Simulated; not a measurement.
Here is the system:

InAs (zinc blende, space group No. 216), a = 6.087 Å, b = 6.087 Å, c = 6.087 Å, α = 90.00°, β = 90.00°, γ = 90.00°; the cell used has 2 atoms.

This is the PBEsol-relaxed structure.

Problem. All from the unnamed program at the PBEsol level (PAW), unless another level is named. Give the Poisson's ratio.

Solution. 0.29.

Problem. Predict the highest zone-centre frequency.

Solution. 209 cm⁻¹.

Space group F-43m (zinc blende). The cell was relaxed with PBEsol under the symmetry of its start; of distortions, only those at the zone centre were tested. The measured gap is 0.44 eV (E0, Γ; static lattice; as given in arXiv:2302.06325), which this level misses. As this level gives no gap, phonon frequencies hold no LO–TO term and depend on the k-mesh and smearing (Fermi–Dirac, 0.1 eV here).

Potentials: the earlier of the program's two PAW sets. The files were generated under PBE; for other functionals the program regenerates the frozen cores, and for LDA and PBEsol the local potential too.
